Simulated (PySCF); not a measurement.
**`P`: ΔSCF against reference XPS values**

Measured values to reproduce (core binding energies): P 2p3/2 of P1 136.87 eV [1]; P 1s of P1 2150.69 eV [5]; P 1s of P1 2150.90 eV [6]; P 1s of P1 2150.90 eV [7]; P 1s of P1 2150.90 eV [9]. Sources and the comparison follow the method.

Species: PH3.
Cartesian coordinates in Å at the PBE0-D3(BJ)/def2-SVP level; atoms count from 1:
```
atom  x, y, z in Å
P1     0.0283   -0.0300    0.5667
H2    -0.4807    1.0672   -0.1941
H3     1.2172   -0.1211   -0.2208
H4    -0.6610   -0.9970   -0.2281
```

Level of theory: delta-SCF UKS SCAN, pcX-2 on the ionised atom, pcseg-1 elsewhere, spin-free X2C (PySCF). Binding energies are ΔSCF values: E(core-ionised, relaxed orbitals) − E(ground state) at a fixed geometry, referred to the vacuum level.

```tsv
atom	environment	level	this calculation (eV)	reference (eV)	difference (eV)	source
P1	phosphine phosphorus	P 2p3/2	137.10	136.87	+0.23	[1]
P1	phosphine phosphorus	P 1s	2150.69	2145.73	+4.96	[2]
P1	phosphine phosphorus	P 1s	2150.69	2146.40	+4.29	[3]
P1	phosphine phosphorus	P 1s	2150.69	2147.98	+2.71	[4]
P1	phosphine phosphorus	P 1s	2150.69	2150.69	0.00	[5]
P1	phosphine phosphorus	P 1s	2150.69	2150.90	-0.21	[6]
P1	phosphine phosphorus	P 1s	2150.69	2150.90	-0.21	[7]
P1	phosphine phosphorus	P 1s	2150.69	2150.90	-0.21	[8]
P1	phosphine phosphorus	P 1s	2150.69	2150.90	-0.21	[9]
```

[1] measured, gas; Perry, Schaaf, Jolly, LBL-3517 (X-ray photoelectron spectroscopic study of charge distributions in tetracovalent compounds of nitrogen and phosphorus, 1975) Note: scanned preprint of the 1970s; energy scale about 0.17 eV below the 1984 compilation.
[2] computed, CVS-FCI/ACVTZ, gas; Reference energies for non-relativistic core ionization potentials, arXiv:2604.05920 Note: vertical, non-relativistic; basis ACVTZ (aug-cc-pCVXZ family as the paper defines it).
[3] computed, CVS-FCI/ACVQZ, gas; Reference energies for non-relativistic core ionization potentials, arXiv:2604.05920 Note: vertical, non-relativistic; basis ACVQZ (aug-cc-pCVXZ family as the paper defines it).
[4] computed, CVS-FCI/ACVDZ, gas; Reference energies for non-relativistic core ionization potentials, arXiv:2604.05920 Note: vertical, non-relativistic; basis ACVDZ (aug-cc-pCVXZ family as the paper defines it).
[5] measured, gas; Besley, J. Chem. Theory Comput. 2021, 17, 3644 (DFT calculations of core-electron binding energies at the K-edge of heavier elements)
[6] measured, gas; Cunha, Hait, Kang, Mao, Head-Gordon, J. Phys. Chem. Lett. 2022, 13, 3438 (arXiv:2111.08405)
[7] measured, gas; Reference energies for non-relativistic core ionization potentials, arXiv:2604.05920
[8] computed, SFX2C-1e-ΔCCSD(T)/cc-pCVTZ-unc* + high-level relativistic corrections, gas; Zheng, Zhang, Jin, Southworth, Cheng, Phys. Chem. Chem. Phys. 2022, 24, 13587
[9] measured, gas; Zheng, Zhang, Jin, Southworth, Cheng, Phys. Chem. Chem. Phys. 2022, 24, 13587

Problem. How far is it from the measured entries?

Solution. Over the 3 different measured values (2 distinct lines) the mean signed difference is +0.01 eV, the mean unsigned one 0.15 eV and the largest 0.23 eV; the computed references in the table aren't counted. The calculation is vertical and has no vibrational structure, and measured positions depend on the energy calibration.

For 2p shells one spin-free hole was relaxed; a mean-field spin–orbit operator and the ground-state splitting of the three 2p orbitals were then diagonalised within the shell. The shell's mean is (2 × 2p3/2 + 2p1/2)/3, and the degeneracies 2j + 1 give areas of 2:1. 2p1/2 minus 2p3/2 (ligand field included): P 0.89 eV. Geometry: PBE0-D3(BJ)/def2-SVP; no solvent, vibrations or thermal averaging.

On Intel Xeon 6975P-C, one thread, on a shared host, this took 1.1 s wall and 0.31 GiB of memory at its peak.
